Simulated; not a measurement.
## Work function of Ag(111) slab by several functionals

All runs by the program (plane waves, PAW, no spin-orbit coupling): 7 layers on the in-plane lattice of PBE, ions relaxed at each level.

```tsv
level	work function (eV)	rough cost against PBE (one kind of shared host)
LDA	…	within a factor of 2
PBE	4.41	1
PBEsol	…	within a factor of 2
r2SCAN	4.34	within a factor of 2
```

Problem. Fill in the missing entries.

Solution. 
- LDA, work function (eV): 4.71
- PBEsol, work function (eV): 4.47

Problem. Which level lies nearest to measurement, and on which side does PBE miss?

Solution. Measured (this face): 4.53 eV (measured; Abhirup Patra, Jefferson E. Bates, Jianwei Sun et al., Proceedings of the National Academy of Sciences (2017), arXiv:1702.08515). Misses: LDA +0.18, PBE -0.12, PBEsol -0.06, r2SCAN -0.19 eV. Nearest is PBEsol, though measured values of one face scatter by 0.1 eV or more.

The program is a quantum-chemistry and plane-wave code.
